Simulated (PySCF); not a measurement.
`CC(C)F`: ΔSCF against reference XPS values

Measured values to reproduce (core binding energies): C 1s of C1/C3 290.97 eV [1]; C 1s of C2 293.15 eV [1]. Sources and the comparison follow the method.

C3H7F.
SMILES with atom numbers: `[CH3:1][CH:2]([CH3:3])[F:4]`

Method used: delta-SCF UKS SCAN, pcX-3 on the ionised atom, pcseg-2 elsewhere, spin-free X2C (PySCF 2.14.0). Each binding energy is the total energy of the core-ionised species, with the hole localised on one atom, minus that of the ground state; both are solved self-consistently, so orbital relaxation is included.

| atom | environment | level | this calculation (eV) | reference (eV) | difference (eV) | source |
| --- | --- | --- | --- | --- | --- | --- |
| C1/C3 | methyl carbon | C 1s | 290.83 | 290.97 | -0.14 | [1] |
| C2 | sp3 C–F carbon | C 1s | 292.96 | 293.15 | -0.19 | [1] |

[1] measured, gas; Wang, Chong, Molecules 2025, 30, 2887 (The role of exchange energy in modeling core-electron binding energies of strongly polar bonds) Note: vertical.

Q: How far is it from the measured entries?

A: Over the 2 different measured values (2 distinct lines) the mean signed difference is -0.17 eV, the mean unsigned one 0.17 eV and the largest 0.19 eV. The calculation is vertical and has no vibrational structure, and measured positions depend on the energy calibration.

Q: What does the calculation give for the levels without a reference value here?

A: F4 F 1s 691.89 eV.

Lowest listed C 1s: C1/C3, bonded to C and 3 H. Highest, 2.13 eV above it: C2, bonded to F, 2 C and H.

Atoms equivalent by their bonding share one computed value, that of the first of them. Isolated species at its PBE0-D3(BJ)/def2-TZVP geometry, gas phase.

Run time: the PySCF run behind this (11 atoms in its input) took 50 s of wall time on one thread of Arm Neoverse V1, with a peak memory of 1.1 GiB. The host was shared, so the time is rough.
